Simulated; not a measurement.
MgCu2 (cubic Laves (MgCu2 type), Fd-3m), r²SCAN (plane waves, PAW), all energies at zero smearing, with the estimated change up to a 700 eV cutoff added, with one set of potentials and settings (totals compare only within such a set). Cell of 6 atoms (4 Cu, 2 Mg): -30378.541 eV.

```
element                reference phase  E (eV/atom)
-------  -----------------------------  -----------
Cu          Fm-3m, 1 atoms in the cell   -6631.2396
Mg       P6_3/mmc, 2 atoms in the cell   -1926.4086
```

Formation energy per atom, worked out: (-30378.541 − 4×(-6631.2396) − 2×(-1926.4086))/6 = -0.128 eV/atom (-12 kJ per mol of atoms), at 0 K, without zero-point energy or fitted corrections.

Measured, for comparison: ΔH_f (eV/atom) -0.12 [room temperature; 298 K; as given in Amanda Wang, Ryan Kingsbury, Matthew McDermott et al., Scientific Reports (2021), doi:10.1038/s41598-021-94550-5] against -0.13. The calculation is for a static lattice.

A made-up cell: these elements were put on the sites of a structure type; the Crystallography Open Database files this formula in space group No. 227, but the cells were not matched. Its standing as an ambient phase is unchecked. Symmetry was held in the r²SCAN relaxation; its stability against distortions is not shown here. The run is not spin-polarised. The references are the lowest solids computed at this level, not always the standard phases.

Potentials: the later of the program's two PAW sets.
